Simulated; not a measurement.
# CHSi2+ (quintet): correlated methods under varied settings

Aim: run CHSi2+ (quintet) at one geometry under a spread of methods and options, and see what each costs and gives.

Program: an electronic-structure code, Gaussian basis. Level of theory: the settings change from run to run. These are calculated values, not measurements.

20 further runs of the same task are left out: 8 that didn't finish, 12 set aside as unsound or not needed. Runs told in other sessions of the task aren't counted.

**1. The geometry**

The geometry is a PBE0/def2-TZVP stationary point (not a proven minimum) of the parent state, kept for this charge and spin.

4 atoms, charge 1, spin multiplicity 5.

Atoms are counted from 1 here; the program's logs count them from 0.

Bond lengths: C1–Si2 1.912 Å, C1–Si3 1.729 Å, Si2–Si3 2.317 Å, Si2–H4 1.509 Å. Angles: Si2–C1–Si3 78.8°, C1–Si2–Si3 47.1°, C1–Si2–H4 117.9°, Si3–Si2–H4 119.9°, C1–Si3–Si2 54.1°.

**2. BCCD on ROHF/6-31G***

The input, in.yaml:

```yaml
crystal:
  periodic: [false, false, false]
  atoms:
    - {symbol: C, position_ang: [-0.061244, -1.147988, -0.219952]}
    - {symbol: Si, position_ang: [0.099301, 0.160438, 1.164819]}
    - {symbol: Si, position_ang: [-0.033008, 0.314343, -1.142833]}
    - {symbol: H, position_ang: [-1.117401, 0.450106, 2.008353]}
basis:
  gaussian: {orbitals: "6-31G*"}
total_charge: 1
magnetization: {spin_polarized: false, initial_magnetization: 4}
correlation: {method: bccd, electrons: outside_noble_gas}
scf: {lower_state_search: full}
```

The run is started by

```console
$ dft run in.yaml --threads 1 --pin off --events-out ev --progress --plain --max-ram 2393MiB
```

Standard output:

```text
Functional definition: HF
  name "HF"
  cite "Fock, Z. Phys. 61, 126 (1930) doi:10.1007/BF01340294"
  parent pbe
  exchange = exact_x
  correlation = 0
506 factors; integrals over basis functions are off by at most 8.4e-4 eV
mean field evaluation 1: about -16753.0853 eV, gradient 2.2e1 eV
mean field evaluation 2: about -16753.1460 eV, gradient 2.1e1 eV
mean field evaluation 4: about -16755.7859 eV, gradient 3.5e0 eV
mean field evaluation 8: about -16756.1130 eV, gradient 1.1e0 eV
mean field evaluation 16: about -16756.1679 eV, gradient 1.3e-6 eV
mean field evaluation 32: about -16756.1644 eV, gradient 2.5e-1 eV
mean field evaluation 64: about -16682.5638 eV, gradient 1.4e2 eV
mean field evaluation 96: about -16685.6913 eV, gradient 1.4e2 eV
mean field evaluation 128: about -16687.4761 eV, gradient 1.4e2 eV
mean field evaluation 160: about -16756.1679 eV, gradient 2.5e-2 eV
mean field evaluation 192: about -16756.0716 eV, gradient 9.9e-1 eV
mean field evaluation 224: about -16752.2092 eV, gradient 1.3e1 eV
mean field evaluation 256: about -16754.0526 eV, gradient 1.1e-1 eV
mean field evaluation 288: about -16754.0542 eV, gradient 2.0e-3 eV
mean field evaluation 320: about -16751.3553 eV, gradient 9.2e0 eV
mean field evaluation 352: about -16751.6534 eV, gradient 5.9e0 eV
mean field evaluation 384: about -16754.0542 eV, gradient 1.5e-3 eV
mean field evaluation 416: about -16750.2782 eV, gradient 2.5e1 eV
mean field -16756.16792122 eV, -615.7778133662 hartree, gradient 1.7e-6 eV, S^2 6.000000; 11 other end points of the search recorded, 0 dependent functions left out
mean field evaluation 448: about -16756.4325 eV, gradient 2.5e-1 eV
determinant -16756.16792122 eV, -615.7778133662 hartree, with singles and doubles -16762.89967833 eV, -616.0252008770 hartree
determinant -16754.05420315 eV, -615.7001356601 hartree, with singles and doubles -16761.30103123 eV, -615.9664516798 hartree
determinant -16752.86301466 eV, -615.6563602902 hartree, with singles and doubles -16759.88297431 eV, -615.9143390491 hartree
11 core orbitals not correlated: weight in the atoms' cores, before any rotation towards them, 1.000 or more for the frozen orbitals, at most 0.000 for the correlated occupied ones
reference -16756.16792122 eV, -615.7778133662 hartree; 8, 4 occupied and 36, 40 virtual orbitals, 506 factors
second order -5.54683272 eV of doubles, -0.14446041 eV of singles
cycle   1  -6.72028240 eV  change    1.1e-2 eV  update   1.6e-2
cycle   2  -6.72573659 eV  change   -5.5e-3 eV  update   6.0e-3
cycle   3  -6.71870877 eV  change    7.0e-3 eV  update   4.8e-3
cycle   4  -6.71712519 eV  change    1.6e-3 eV  update   3.2e-3
cycle   5  -6.71781276 eV  change   -6.9e-4 eV  update   1.9e-3
cycle   6  -6.71784910 eV  change   -3.6e-5 eV  update   1.1e-3
cycle   7  -6.71776815 eV  change    8.1e-5 eV  update   6.4e-4
cycle   8  -6.71789861 eV  change   -1.3e-4 eV  update   4.4e-4
cycle   9  -6.71784683 eV  change    5.2e-5 eV  update   2.9e-4
cycle  10  -6.71781200 eV  change    3.5e-5 eV  update   1.5e-4
cycle  11  -6.71784156 eV  change   -3.0e-5 eV  update   6.8e-5
cycle  12  -6.71783482 eV  change    6.7e-6 eV  update   3.1e-5
cycle  13  -6.71784350 eV  change   -8.7e-6 eV  update   1.5e-5
cycle  14  -6.71784161 eV  change    1.9e-6 eV  update   7.9e-6
Total energy: -16762.88576283 eV, -616.0246894919 hartree
```

Wall time 7.5 s (1 thread of Arm Neoverse V1, shared host).

From the report: correlation -6.7178 eV; largest double amplitude 0.06.

**3. HF (ROHF)/6-31G***

in.yaml, as its differences from that of step 2:

```diff
@@ -11,3 +11,3 @@
 magnetization: {spin_polarized: false, initial_magnetization: 4}
-correlation: {method: bccd, electrons: outside_noble_gas}
-scf: {lower_state_search: full}
+hamiltonian: {xc: hf}
+output: {orbitals: {seedname: orbitals}}
```

The command is unchanged.

Standard output:

```text
Functional definition: HF
  name "HF"
  cite "Fock, Z. Phys. 61, 126 (1930) doi:10.1007/BF01340294"
  parent pbe
  exchange = exact_x
  correlation = 0
506 factors; integrals over basis functions are off by at most 8.4e-4 eV
mean field evaluation 1: about -16753.0853 eV, gradient 2.2e1 eV
mean field evaluation 2: about -16753.1460 eV, gradient 2.1e1 eV
mean field evaluation 4: about -16755.7859 eV, gradient 3.5e0 eV
mean field evaluation 8: about -16756.1130 eV, gradient 1.1e0 eV
mean field evaluation 16: about -16687.4761 eV, gradient 1.4e2 eV
mean field evaluation 32: about -16751.3804 eV, gradient 4.1e0 eV
mean field evaluation 64: about -16751.4810 eV, gradient 3.5e0 eV
mean field evaluation 96: about -16753.0831 eV, gradient 2.2e1 eV
mean field -16756.16792122 eV, -615.7778133662 hartree, gradient 8.3e-5 eV, S^2 6.000000; 0 other end points of the search recorded, 0 dependent functions left out
reference -16756.16792122 eV, -615.7778133662 hartree; 19, 15 occupied and 36, 40 virtual orbitals, 506 factors
Total energy: -16756.16792122 eV, -615.7778133662 hartree
```

Wall time 0.97 s (1 thread of Arm Neoverse V1, shared host).

**4. CCSD on ROHF/cc-pVDZ**

in.yaml, as its differences from that of step 3:

```diff
@@ -8,6 +8,5 @@
 basis:
-  gaussian: {orbitals: "6-31G*"}
+  gaussian: {orbitals: cc-pVDZ}
 total_charge: 1
 magnetization: {spin_polarized: false, initial_magnetization: 4}
-hamiltonian: {xc: hf}
-output: {orbitals: {seedname: orbitals}}
+correlation: {method: ccsd, electrons: outside_noble_gas}
```

The command is unchanged.

Standard output:

```text
Functional definition: HF
  name "HF"
  cite "Fock, Z. Phys. 61, 126 (1930) doi:10.1007/BF01340294"
  parent pbe
  exchange = exact_x
  correlation = 0
545 factors; integrals over basis functions are off by at most 1.1e-3 eV
mean field evaluation 1: about -16753.8809 eV, gradient 2.2e1 eV
mean field evaluation 2: about -16753.8888 eV, gradient 2.2e1 eV
mean field evaluation 4: about -16756.7205 eV, gradient 3.3e0 eV
mean field evaluation 8: about -16757.0932 eV, gradient 2.5e-1 eV
mean field evaluation 16: about -16753.8841 eV, gradient 2.2e1 eV
mean field evaluation 32: about -16754.0338 eV, gradient 9.8e0 eV
mean field evaluation 64: about -16755.1011 eV, gradient 1.6e-3 eV
mean field evaluation 96: about -16753.4801 eV, gradient 1.4e1 eV
mean field evaluation 128: about -16752.0573 eV, gradient 3.2e0 eV
mean field evaluation 160: about -16755.9396 eV, gradient 4.9e0 eV
mean field evaluation 192: about -16755.1011 eV, gradient 3.5e-4 eV
mean field -16757.09537754 eV, -615.8118967574 hartree, gradient 2.4e-6 eV, S^2 6.000000; 6 other end points of the search recorded, 0 dependent functions left out
determinant -16757.09537754 eV, -615.8118967574 hartree, with singles and doubles -16764.15694453 eV, -616.0714045579 hartree
determinant -16755.10109241 eV, -615.7386081305 hartree, with singles and doubles -16762.62368223 eV, -616.0150582074 hartree
determinant -16753.89187922 eV, -615.6941703655 hartree, with singles and doubles -16761.22869429 eV, -615.9637933463 hartree
11 core orbitals not correlated: weight in the atoms' cores, before any rotation towards them, 1.000 or more for the frozen orbitals, at most 0.000 for the correlated occupied ones
reference -16757.09537754 eV, -615.8118967574 hartree; 8, 4 occupied and 36, 40 virtual orbitals, 545 factors
second order -5.82647137 eV of doubles, -0.15087723 eV of singles
cycle   1  -7.06131067 eV  change    2.6e-4 eV  update   4.2e-3
cycle   2  -7.06322060 eV  change   -1.9e-3 eV  update   3.5e-3
cycle   3  -7.06306399 eV  change    1.6e-4 eV  update   2.1e-3
cycle   4  -7.06422835 eV  change   -1.2e-3 eV  update   1.3e-3
cycle   5  -7.06634225 eV  change   -2.1e-3 eV  update   6.1e-4
cycle   6  -7.06699837 eV  change   -6.6e-4 eV  update   4.1e-4
cycle   7  -7.06645071 eV  change    5.5e-4 eV  update   2.6e-4
cycle   8  -7.06632189 eV  change    1.3e-4 eV  update   1.0e-4
cycle   9  -7.06631534 eV  change    6.5e-6 eV  update   4.9e-5
cycle  10  -7.06632016 eV  change   -4.8e-6 eV  update   1.7e-5
cycle  11  -7.06631474 eV  change    5.4e-6 eV  update   8.8e-6
Total energy: -16764.16169228 eV, -616.0715790343 hartree
```

Run time: 6 s. Hardware: 1 thread of Arm Neoverse V1, shared host.

From the report: correlation -7.0663 eV; T1 0.046; largest double amplitude 0.06.

**5. CCSDTQ/STO-3G**

in.yaml, as its differences from that of step 4:

```diff
@@ -8,5 +8,8 @@
 basis:
-  gaussian: {orbitals: cc-pVDZ}
+  gaussian: {orbitals: STO-3G}
 total_charge: 1
 magnetization: {spin_polarized: false, initial_magnetization: 4}
-correlation: {method: ccsd, electrons: outside_noble_gas}
+hamiltonian: {xc: {name: PBE}}
+correlation: {method: ccsdtq, electrons: outside_noble_gas}
+accuracy: high
+scf: {omitted_lower_state_checks: [cluster_reference]}
```

The command is unchanged.

Standard output:

```text
Functional definition: PBE
  name "PBE"
  cite "Perdew, Burke & Ernzerhof, Phys. Rev. Lett. 77, 3865 (1996) doi:10.1103/PhysRevLett.77.3865"
  parent pbe
  parameter kappa = 0.804
  parameter beta = 0.06672455060314922
  exchange = pbe_x(kappa = kappa, mu = beta*pi^2/3)
  correlation = pbe_c(beta = beta)
these checks for a lower state are left out or cut short: cluster_reference
451 factors; integrals over basis functions are off by at most 9.8e-9 eV
mean field evaluation 1: about -16580.5301 eV, gradient 3.7e1 eV
mean field evaluation 2: about -16580.5048 eV, gradient 3.7e1 eV
mean field evaluation 4: about -16588.6338 eV, gradient 5.2e0 eV
mean field evaluation 8: about -16588.8477 eV, gradient 1.7e-1 eV
mean field evaluation 16: about -16588.8469 eV, gradient 1.8e-5 eV
mean field evaluation 32: about -16576.2999 eV, gradient 2.1e1 eV
mean field -16588.84691435 eV, -609.6288797780 hartree, gradient 5.1e-8 eV, S^2 6.000000; 2 other end points of the search recorded, 0 dependent functions left out
11 core orbitals not correlated: weight in the atoms' cores, before any rotation towards them, 0.999 or more for the frozen orbitals, at most 0.000 for the correlated occupied ones
reference -16564.89005844 eV, -608.7484815618 hartree; 8, 4 occupied and 5, 9 virtual orbitals, 451 factors
second order -3.09580516 eV of doubles, -0.30702985 eV of singles
cycle   1  -3.71297462 eV  change   -3.0e-1 eV  update   8.8e-2
cycle   2  -4.05090455 eV  change   -3.4e-1 eV  update   4.4e-2
cycle   3  -4.21488597 eV  change   -1.6e-1 eV  update   2.2e-2
cycle   4  -4.22764789 eV  change   -1.3e-2 eV  update   7.5e-3
cycle   5  -4.23483693 eV  change   -7.2e-3 eV  update   3.5e-3
cycle   6  -4.23489285 eV  change   -5.6e-5 eV  update   1.7e-3
cycle   7  -4.23400441 eV  change    8.9e-4 eV  update   8.0e-4
cycle   8  -4.23403147 eV  change   -2.7e-5 eV  update   4.5e-4
cycle   9  -4.23422785 eV  change   -2.0e-4 eV  update   2.3e-4
cycle  10  -4.23426267 eV  change   -3.5e-5 eV  update   1.3e-4
cycle  11  -4.23429530 eV  change   -3.3e-5 eV  update   7.6e-5
cycle  12  -4.23423279 eV  change    6.3e-5 eV  update   4.1e-5
cycle  13  -4.23425179 eV  change   -1.9e-5 eV  update   2.5e-5
cycle  14  -4.23426257 eV  change   -1.1e-5 eV  update   1.3e-5
cycle  15  -4.23426682 eV  change   -4.2e-6 eV  update   7.1e-6
cycle  16  -4.23426830 eV  change   -1.5e-6 eV  update   4.4e-6
cycle  17  -4.23426528 eV  change    3.0e-6 eV  update   2.5e-6
cycle  18  -4.23426200 eV  change    3.3e-6 eV  update   1.5e-6
cycle  19  -4.23426176 eV  change    2.4e-7 eV  update   9.8e-7
cycle  20  -4.23426202 eV  change   -2.6e-7 eV  update   6.2e-7
cycle  21  -4.23426263 eV  change   -6.1e-7 eV  update   4.2e-7
cycle  22  -4.23426307 eV  change   -4.4e-7 eV  update   2.8e-7
cycle  23  -4.23426281 eV  change    2.6e-7 eV  update   1.6e-7
cycle  24  -4.23426275 eV  change    6.7e-8 eV  update   1.1e-7
cycle  25  -4.23426276 eV  change   -8.5e-9 eV  update   6.2e-8
cycle  26  -4.23426275 eV  change    8.2e-9 eV  update   4.3e-8
cycle  27  -4.23426275 eV  change    2.5e-9 eV  update   3.2e-8
cycle  28  -4.23426276 eV  change   -1.9e-8 eV  update   2.5e-8
cycle  29  -4.23426277 eV  change   -1.0e-9 eV  update   1.5e-8
cycle  30  -4.23426277 eV  change   -2.0e-9 eV  update   8.2e-9
cycle  31  -4.23426277 eV  change    2.2e-9 eV  update   4.3e-9
cycle  32  -4.23426276 eV  change    1.0e-9 eV  update   2.3e-9
cycle  33  -4.23426276 eV  change  -6.6e-11 eV  update   1.3e-9
Total energy: -16569.12432120 eV, -608.9040878483 hartree
Checks for a lower state left out: cluster_reference
```

It took 35 s on 1 thread of Arm Neoverse V1, shared host.

From the report: correlation -4.2343 eV; T1 0.028; largest double amplitude 0.08. The orbitals are Kohn-Sham ones, so correlation energy and T1 don't compare with those on Hartree-Fock orbitals.

**6. The runs in one table**

Where basis and cores are those of an earlier RCCSDT(Q)/cc-pVDZ run (-16764.5881 eV), and the records show the same count of frozen orbitals and kind of state, the miss against it is given; a blank cell means that this couldn't be shown.

```csv
level,correlated,functions,energy (eV),from RCCSDT(Q) (meV),time
BCCD on ROHF/6-31G*,outside noble gas,55,-16762.8858,,7.5 s
HF (ROHF)/6-31G*,,55,-16756.1679,,0.97 s
CCSD on ROHF/cc-pVDZ,outside noble gas,55,-16764.1617,426.4,6 s
CCSDTQ/STO-3G (on PBE orbitals),outside noble gas,24,-16569.1243,,35 s
```

**7. Results**

| quantity | value |
| --- | --- |
| runs | 4 |
| quickest | HF (ROHF)/6-31G*, 0.97 s |
| slowest | CCSDTQ/STO-3G (on PBE orbitals), 35 s |

Total energies in different bases, with other cores or another treatment of relativity can't be set against each other. CCSDTQ/STO-3G (on PBE orbitals) took 36 times as long as HF (ROHF)/6-31G*; the jobs differ in more than the method.
